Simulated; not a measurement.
# SiNH₃ (triplet): one geometry, many settings at distance N1–H4 along a hydrogen transfer = 1.313 Å

Aim: run SiNH₃ (triplet) at one geometry under a spread of methods and options, and see what each costs and gives.

Program: an electronic-structure code, Gaussian basis. Level of theory: the settings change from run to run. These are calculated values, not measurements.

7 further runs of the same task are left out: 6 that didn't finish, 1 set aside as unsound or not needed.

**1. The system**

The geometry derives from fragments relaxed apart (PBE0/def2-TZVP) and kept rigid, so it is no stationary point. A hydrogen atom is moved between rigid fragments.

5 atoms, charge 0, spin multiplicity 3.

Atoms are counted from 1 here; the program's logs count them from 0.

Bond lengths: N1–H2 1.012 Å, N1–H3 1.012 Å, N1–H4 1.313 Å. Angles: H2–N1–H3 107.1°, H2–N1–H4 107.1°, H3–N1–H4 107.1°.

**2. BCCD on ROHF/cc-pVDZ**

File in.yaml:

```yaml
crystal:
  periodic: [false, false, false]
  atoms:
    - {symbol: N, position_ang: [-1.979470, -0.012635, -0.019666]}
    - {symbol: H, position_ang: [-2.276750, 0.955198, -0.019665]}
    - {symbol: H, position_ang: [-2.276749, -0.414935, 0.860594]}
    - {symbol: H, position_ang: [-0.666470, -0.012635, -0.019666]}
    - {symbol: Si, position_ang: [1.174530, -0.012634, -0.019666]}
basis:
  gaussian: {orbitals: cc-pVDZ}
magnetization: {spin_polarized: false, initial_magnetization: 2}
correlation: {method: bccd, electrons: valence}
scf: {omitted_lower_state_checks: [cluster_reference]}
```

Launch:

```sh
$ dft run in.yaml --threads 1 --pin off --events-out ev --progress --plain --max-ram 2393MiB
```

The program printed:

```text
Functional definition: HF
  name "HF"
  cite "Fock, Z. Phys. 61, 126 (1930) doi:10.1007/BF01340294"
  parent pbe
  exchange = exact_x
  correlation = 0
these checks for a lower state are left out or cut short: cluster_reference
451 factors; integrals over basis functions are off by at most 1.6e-3 eV
mean field evaluation 1: about -9384.3353 eV, gradient 3.0e1 eV
mean field evaluation 2: about -9384.3358 eV, gradient 3.0e1 eV
mean field evaluation 4: about -9387.0956 eV, gradient 2.2e0 eV
mean field evaluation 8: about -9387.1557 eV, gradient 1.2e-1 eV
mean field evaluation 16: about -9387.1570 eV, gradient 2.9e-2 eV
mean field evaluation 32: about -9387.1762 eV, gradient 8.6e-1 eV
mean field evaluation 64: about -9387.2217 eV, gradient 2.1e-1 eV
mean field evaluation 96: about -9385.2169 eV, gradient 6.3e0 eV
mean field evaluation 128: about -9387.1501 eV, gradient 2.0e-1 eV
mean field evaluation 160: about -9387.1553 eV, gradient 8.0e-1 eV
mean field evaluation 192: about -9387.1552 eV, gradient 8.2e-1 eV
mean field -9387.27580890 eV, -344.9760230530 hartree, gradient 2.1e-6 eV, S^2 2.000000; 12 other end points of the search recorded, 0 dependent functions left out
6 core orbitals not correlated: weight in the atoms' cores, before any rotation towards them, 1.000 or more for the frozen orbitals, at most 0.000 for the correlated occupied ones
reference -9387.27580890 eV, -344.9760230530 hartree; 7, 5 occupied and 34, 36 virtual orbitals, 451 factors
second order -6.77750861 eV of doubles, -0.07265267 eV of singles
cycle   1  -7.47591122 eV  change   -6.2e-1 eV  update   7.7e-2
cycle   2  -7.75779698 eV  change   -2.8e-1 eV  update   2.8e-2
cycle   3  -7.79855085 eV  change   -4.1e-2 eV  update   1.4e-2
cycle   4  -7.80148595 eV  change   -2.9e-3 eV  update   6.9e-3
cycle   5  -7.80257588 eV  change   -1.1e-3 eV  update   4.6e-3
cycle   6  -7.80129500 eV  change    1.3e-3 eV  update   3.2e-3
cycle   7  -7.79986662 eV  change    1.4e-3 eV  update   2.3e-3
cycle   8  -7.79979316 eV  change    7.3e-5 eV  update   2.0e-3
cycle   9  -7.80043384 eV  change   -6.4e-4 eV  update   1.8e-3
cycle  10  -7.80053570 eV  change   -1.0e-4 eV  update   1.7e-3
cycle  11  -7.80137386 eV  change   -8.4e-4 eV  update   1.7e-3
cycle  12  -7.80213785 eV  change   -7.6e-4 eV  update   1.5e-3
cycle  13  -7.80488449 eV  change   -2.7e-3 eV  update   1.3e-3
cycle  14  -7.80322610 eV  change    1.7e-3 eV  update   1.1e-3
cycle  15  -7.80607126 eV  change   -2.8e-3 eV  update   8.2e-4
cycle  16  -7.80451021 eV  change    1.6e-3 eV  update   9.2e-4
cycle  17  -7.79973502 eV  change    4.8e-3 eV  update   6.5e-4
cycle  18  -7.80160724 eV  change   -1.9e-3 eV  update   1.9e-4
cycle  19  -7.80078991 eV  change    8.2e-4 eV  update   1.7e-4
cycle  20  -7.80032507 eV  change    4.6e-4 eV  update   5.0e-5
cycle  21  -7.80072974 eV  change   -4.0e-4 eV  update   7.1e-5
cycle  22  -7.80070959 eV  change    2.0e-5 eV  update   1.1e-5
cycle  23  -7.80074455 eV  change   -3.5e-5 eV  update   7.6e-6
cycle  24  -7.80074225 eV  change    2.3e-6 eV  update   1.8e-6
Total energy: -9395.07655116 eV, -345.2626950434 hartree
Checks for a lower state left out: cluster_reference
```

Wall time 3.9 s (1 thread of Arm Neoverse V2, shared host).

From the report: correlation -7.8007 eV; largest double amplitude 0.07.

**3. NEVPT2(2,3)/cc-pVDZ**

in.yaml: that of step 2 with these lines changed.

```diff
@@ -11,3 +11,2 @@
 magnetization: {spin_polarized: false, initial_magnetization: 2}
-correlation: {method: bccd, electrons: valence}
-scf: {omitted_lower_state_checks: [cluster_reference]}
+correlation: {method: sc_nevpt2, electrons: outside_noble_gas, active_space: {window: {electrons: 2, orbitals: 3}}}
```

Same command.

The program printed:

```text
Functional definition: HF
  name "HF"
  cite "Fock, Z. Phys. 61, 126 (1930) doi:10.1007/BF01340294"
  parent pbe
  exchange = exact_x
  correlation = 0
451 factors; integrals over basis functions are off by at most 1.6e-3 eV
mean field evaluation 1: about -9384.3353 eV, gradient 3.0e1 eV
mean field evaluation 2: about -9384.3358 eV, gradient 3.0e1 eV
mean field evaluation 4: about -9387.0956 eV, gradient 2.2e0 eV
mean field evaluation 8: about -9387.1557 eV, gradient 1.2e-1 eV
mean field evaluation 16: about -9387.1570 eV, gradient 2.9e-2 eV
mean field evaluation 32: about -9387.1762 eV, gradient 8.6e-1 eV
mean field evaluation 64: about -9387.2217 eV, gradient 2.1e-1 eV
mean field evaluation 96: about -9385.2169 eV, gradient 6.3e0 eV
mean field evaluation 128: about -9387.1501 eV, gradient 2.0e-1 eV
mean field evaluation 160: about -9387.1553 eV, gradient 8.0e-1 eV
mean field evaluation 192: about -9387.1552 eV, gradient 8.2e-1 eV
mean field -9387.27580890 eV, -344.9760230530 hartree, gradient 2.1e-6 eV, S^2 2.000000; 12 other end points of the search recorded, 0 dependent functions left out
reference -9387.27580890 eV, -344.9760230530 hartree; 13, 11 occupied and 34, 36 virtual orbitals, 451 factors
state -9387.27580890 eV, -344.9760230530 hartree
state -9387.27580890 eV, -344.9760230530 hartree; corrected -9394.16547344 eV, -345.2292135549 hartree
WARN: 1 active orbitals are nearly empty or full. The corrections depend on them more than the energy does, and are more stable in an active space without them
Total energy: -9394.16547344 eV, -345.2292135549 hartree
```

It took 4 s on 1 thread of Arm Neoverse V2, shared host.

From the report: 4 determinants; active occupations 1.00, 1.00, 0.00. The report marks this result as in doubt.

**4. NEVPT2(2,8)/6-31G***

in.yaml: that of step 3 with these lines changed.

```diff
@@ -9,4 +9,5 @@
 basis:
-  gaussian: {orbitals: cc-pVDZ}
+  gaussian: {orbitals: "6-31G*"}
 magnetization: {spin_polarized: false, initial_magnetization: 2}
-correlation: {method: sc_nevpt2, electrons: outside_noble_gas, active_space: {window: {electrons: 2, orbitals: 3}}}
+correlation: {method: sc_nevpt2, electrons: outside_noble_gas, active_space: {window: {electrons: 2, orbitals: 8}}}
+scf: {lower_state_search: light}
```

Same command.

The program printed:

```text
Functional definition: HF
  name "HF"
  cite "Fock, Z. Phys. 61, 126 (1930) doi:10.1007/BF01340294"
  parent pbe
  exchange = exact_x
  correlation = 0
398 factors; integrals over basis functions are off by at most 1.1e-3 eV
mean field evaluation 1: about -9383.8097 eV, gradient 2.9e1 eV
mean field evaluation 2: about -9383.8228 eV, gradient 2.9e1 eV
mean field evaluation 4: about -9386.2907 eV, gradient 2.1e0 eV
mean field evaluation 8: about -9386.3380 eV, gradient 2.9e-1 eV
mean field evaluation 16: about -9386.4610 eV, gradient 1.3e-1 eV
mean field evaluation 32: about -9386.3783 eV, gradient 8.5e-1 eV
mean field evaluation 64: about -9386.4030 eV, gradient 2.2e0 eV
mean field evaluation 96: about -9386.4554 eV, gradient 1.2e0 eV
mean field evaluation 128: about -9386.3064 eV, gradient 4.5e-4 eV
mean field -9386.46180317 eV, -344.9461088941 hartree, gradient 1.6e-6 eV, S^2 2.000000; 11 other end points of the search recorded, 0 dependent functions left out
reference -9386.46180317 eV, -344.9461088941 hartree; 13, 11 occupied and 27, 29 virtual orbitals, 398 factors
state -9386.58173897 eV, -344.9505164537 hartree
state -9386.58173897 eV, -344.9505164537 hartree; corrected -9392.72241236 eV, -345.1761820382 hartree
Total energy: -9392.72241236 eV, -345.1761820382 hartree
```

It took 6 s on 1 thread of Arm Neoverse V2, shared host.

From the report: 32 determinants; active occupations 1.00, 1.00, 0.00, 0.00, 0.00, 0.00, 0.00, 0.00.

**5. CCSDT(Q) on ROHF/6-31G**

in.yaml: that of step 4 with these lines changed.

```diff
@@ -9,5 +9,5 @@
 basis:
-  gaussian: {orbitals: "6-31G*"}
+  gaussian: {orbitals: 6-31G}
 magnetization: {spin_polarized: false, initial_magnetization: 2}
-correlation: {method: sc_nevpt2, electrons: outside_noble_gas, active_space: {window: {electrons: 2, orbitals: 8}}}
-scf: {lower_state_search: light}
+correlation: {method: ccsdt_q, electrons: valence}
+output: {forces: true}
```

The command is unchanged.

The program printed:

```text
Functional definition: HF
  name "HF"
  cite "Fock, Z. Phys. 61, 126 (1930) doi:10.1007/BF01340294"
  parent pbe
  exchange = exact_x
  correlation = 0
614 factors; integrals over basis functions are off by at most 7.2e-8 eV
mean field evaluation 1: about -9383.2247 eV, gradient 2.8e1 eV
mean field evaluation 2: about -9383.2243 eV, gradient 2.8e1 eV
mean field evaluation 4: about -9385.6490 eV, gradient 2.0e0 eV
mean field evaluation 8: about -9385.7056 eV, gradient 1.1e-1 eV
mean field evaluation 16: about -9385.7040 eV, gradient 2.1e-2 eV
mean field evaluation 32: about -9385.6880 eV, gradient 6.1e-1 eV
mean field evaluation 64: about -9385.7419 eV, gradient 1.2e-1 eV
mean field evaluation 96: about -9385.6673 eV, gradient 2.5e-2 eV
mean field evaluation 128: about -9385.7509 eV, gradient 2.4e-1 eV
mean field evaluation 160: about -9385.7029 eV, gradient 2.2e-2 eV
mean field evaluation 192: about -9385.7891 eV, gradient 1.2e-1 eV
mean field evaluation 224: about -9381.9888 eV, gradient 1.8e-3 eV
mean field evaluation 256: about -9382.7754 eV, gradient 3.1e-2 eV
mean field evaluation 288: about -9385.8070 eV, gradient 2.4e-2 eV
mean field evaluation 320: about -9382.7758 eV, gradient 1.1e-1 eV
mean field evaluation 352: about -9381.9888 eV, gradient 2.0e-3 eV
mean field evaluation 384: about -9385.7011 eV, gradient 2.0e-2 eV
mean field evaluation 416: about -9382.7712 eV, gradient 8.4e-3 eV
mean field evaluation 448: about -9380.3053 eV, gradient 3.0e0 eV
mean field -9385.80721883 eV, -344.9220533634 hartree, gradient 2.1e-6 eV, S^2 2.000000; 15 other end points of the search recorded, 0 dependent functions left out
mean field evaluation 480: about -9385.8661 eV, gradient 2.6e-4 eV
mean field evaluation 512: about -9385.8653 eV, gradient 2.3e-1 eV
mean field evaluation 544: about -9385.8844 eV, gradient 1.8e-1 eV
determinant -9385.80721883 eV, -344.9220533634 hartree, with singles and doubles -9390.47214161 eV, -345.0934861137 hartree
determinant -9385.69945128 eV, -344.9180929789 hartree, with singles and doubles -9390.38567880 eV, -345.0903086640 hartree
determinant -9385.66726868 eV, -344.9169102903 hartree, with singles and doubles -9390.33145197 eV, -345.0883158646 hartree
determinant -9382.77539174 eV, -344.8106357729 hartree, with singles and doubles -9387.08368634 eV, -344.9689626793 hartree
determinant -9382.77116500 eV, -344.8104804430 hartree, with singles and doubles -9387.07564651 eV, -344.9686672210 hartree
determinant -9385.80721883 eV, -344.9220533634 hartree, with singles and doubles -9390.47427631 eV, -345.0935645622 hartree
determinant -9385.69945128 eV, -344.9180929789 hartree, with singles and doubles -9390.37835811 eV, -345.0900396335 hartree
determinant -9385.66726868 eV, -344.9169102903 hartree, with singles and doubles -9390.33154271 eV, -345.0883191994 hartree
6 core orbitals not correlated: weight in the atoms' cores, before any rotation towards them, 1.000 or more for the frozen orbitals, at most 0.000 for the correlated occupied ones
reference -9385.80721883 eV, -344.9220533634 hartree; 7, 5 occupied and 15, 17 virtual orbitals, 614 factors
second order -3.96557370 eV of doubles, -0.03602948 eV of singles
cycle   1  -4.34981066 eV  change   -3.5e-1 eV  update   7.3e-2
cycle   2  -4.65640902 eV  change   -3.1e-1 eV  update   3.4e-2
cycle   3  -4.75683439 eV  change   -1.0e-1 eV  update   1.9e-2
cycle   4  -4.75982278 eV  change   -3.0e-3 eV  update   9.0e-3
cycle   5  -4.76371572 eV  change   -3.9e-3 eV  update   6.9e-3
cycle   6  -4.76758542 eV  change   -3.9e-3 eV  update   3.9e-3
cycle   7  -4.76847050 eV  change   -8.9e-4 eV  update   2.8e-3
cycle   8  -4.76830406 eV  change    1.7e-4 eV  update   2.1e-3
cycle   9  -4.76865373 eV  change   -3.5e-4 eV  update   1.8e-3
cycle  10  -4.76887900 eV  change   -2.3e-4 eV  update   1.7e-3
cycle  11  -4.76895894 eV  change   -8.0e-5 eV  update   1.6e-3
cycle  12  -4.76903247 eV  change   -7.4e-5 eV  update   1.5e-3
cycle  13  -4.76932860 eV  change   -3.0e-4 eV  update   1.4e-3
cycle  14  -4.76957577 eV  change   -2.5e-4 eV  update   1.3e-3
cycle  15  -4.77022838 eV  change   -6.5e-4 eV  update   1.2e-3
cycle  16  -4.77087057 eV  change   -6.4e-4 eV  update   9.9e-4
cycle  17  -4.77126149 eV  change   -3.9e-4 eV  update   7.8e-4
cycle  18  -4.77111258 eV  change    1.5e-4 eV  update   5.6e-4
cycle  19  -4.77111383 eV  change   -1.2e-6 eV  update   3.8e-4
cycle  20  -4.77119166 eV  change   -7.8e-5 eV  update   2.5e-4
cycle  21  -4.77133837 eV  change   -1.5e-4 eV  update   1.6e-4
cycle  22  -4.77146965 eV  change   -1.3e-4 eV  update   1.0e-4
cycle  23  -4.77151736 eV  change   -4.8e-5 eV  update   6.8e-5
cycle  24  -4.77151449 eV  change    2.9e-6 eV  update   4.9e-5
cycle  25  -4.77151046 eV  change    4.0e-6 eV  update   3.9e-5
cycle  26  -4.77150421 eV  change    6.3e-6 eV  update   3.2e-5
cycle  27  -4.77150307 eV  change    1.1e-6 eV  update   2.7e-5
cycle  28  -4.77151415 eV  change   -1.1e-5 eV  update   2.4e-5
cycle  29  -4.77152021 eV  change   -6.1e-6 eV  update   2.2e-5
cycle  30  -4.77152253 eV  change   -2.3e-6 eV  update   2.0e-5
cycle  31  -4.77152362 eV  change   -1.1e-6 eV  update   2.0e-5
cycle  32  -4.77152098 eV  change    2.6e-6 eV  update   1.8e-5
cycle  33  -4.77152836 eV  change   -7.4e-6 eV  update   1.6e-5
cycle  34  -4.77153817 eV  change   -9.8e-6 eV  update   1.1e-5
cycle  35  -4.77154522 eV  change   -7.1e-6 eV  update   8.0e-6
cycle  36  -4.77154923 eV  change   -4.0e-6 eV  update   5.8e-6
cycle  37  -4.77154949 eV  change   -2.5e-7 eV  update   4.0e-6
cycle  38  -4.77154723 eV  change    2.3e-6 eV  update   2.7e-6
cycle  39  -4.77154674 eV  change    4.9e-7 eV  update   1.9e-6
cycle  40  -4.77154687 eV  change   -1.2e-7 eV  update   1.4e-6
cycle  41  -4.77154729 eV  change   -4.2e-7 eV  update   1.1e-6
cycle  42  -4.77154785 eV  change   -5.6e-7 eV  update   7.2e-7
cycle  43  -4.77154792 eV  change   -6.8e-8 eV  update   5.0e-7
cycle  44  -4.77154786 eV  change    5.9e-8 eV  update   3.8e-7
cycle  45  -4.77154775 eV  change    1.1e-7 eV  update   3.2e-7
cycle  46  -4.77154781 eV  change   -5.3e-8 eV  update   2.9e-7
cycle  47  -4.77154795 eV  change   -1.4e-7 eV  update   2.6e-7
cycle  48  -4.77154813 eV  change   -1.9e-7 eV  update   2.1e-7
cycle  49  -4.77154818 eV  change   -4.8e-8 eV  update   1.8e-7
cycle  50  -4.77154825 eV  change   -7.3e-8 eV  update   1.5e-7
cycle  51  -4.77154826 eV  change   -9.3e-9 eV  update   1.2e-7
cycle  52  -4.77154826 eV  change    5.5e-9 eV  update   9.1e-8
cycle  53  -4.77154829 eV  change   -3.2e-8 eV  update   6.8e-8
perturbative correction -0.01257634 eV, -0.0004621720 hartree
the calculation of the forces begins
Total energy: -9390.59134346 eV, -345.0978667008 hartree
Atom 0 at    -1.979470    -0.012635    -0.019666 Å, force     3.753396    -0.421088    -0.655431 eV/Å
Atom 1 at    -2.276750     0.955198    -0.019665 Å, force     0.169157     0.930609    -0.233631 eV/Å
Atom 2 at    -2.276749    -0.414935     0.860594 Å, force     0.169158    -0.599318     0.749289 eV/Å
Atom 3 at    -0.666470    -0.012635    -0.019666 Å, force    -5.073213     0.048380     0.075308 eV/Å
Atom 4 at     1.174530    -0.012634    -0.019666 Å, force     0.981503     0.041416     0.064464 eV/Å
Dipole moment:    -0.166803     0.223275     0.347530 e Å
```

Run time: 59 s. Hardware: 1 thread of Arm Neoverse V2, shared host; peak memory 0.47 GiB.

From the report: correlation -4.7841 eV; T1 0.038; largest double amplitude 0.09.

**6. All runs side by side**

Where basis and cores are those of an earlier UCCSDT(Q)/cc-pVDZ run (-9395.3547 eV), and the state is the same kind, the miss against it is given. † marks a result that the program doubts.

```csv
level,correlated,functions,energy (eV),from UCCSDT(Q) (meV),time
BCCD on ROHF/cc-pVDZ,valence,47,-9395.0766,278.2,3.9 s
"NEVPT2(2,3)/cc-pVDZ †",outside noble gas,47,-9394.1655,1189.2,4 s
"NEVPT2(2,8)/6-31G*",outside noble gas,40,-9392.7224,,6 s
CCSDT(Q) on ROHF/6-31G,valence,28,-9390.5913,,59 s
```

**7. Outcome**

```
quantity                         value
    runs                             4
quickest   BCCD on ROHF/cc-pVDZ, 3.9 s
 slowest  CCSDT(Q) on ROHF/6-31G, 59 s
```

In words: Total energies in different bases, with other cores or another treatment of relativity can't be set against each other. CCSDT(Q) on ROHF/6-31G took 15 times as long as BCCD on ROHF/cc-pVDZ; the jobs differ in more than the method. Among the correlated runs with a miss given, it spans +278 to +1189 meV.
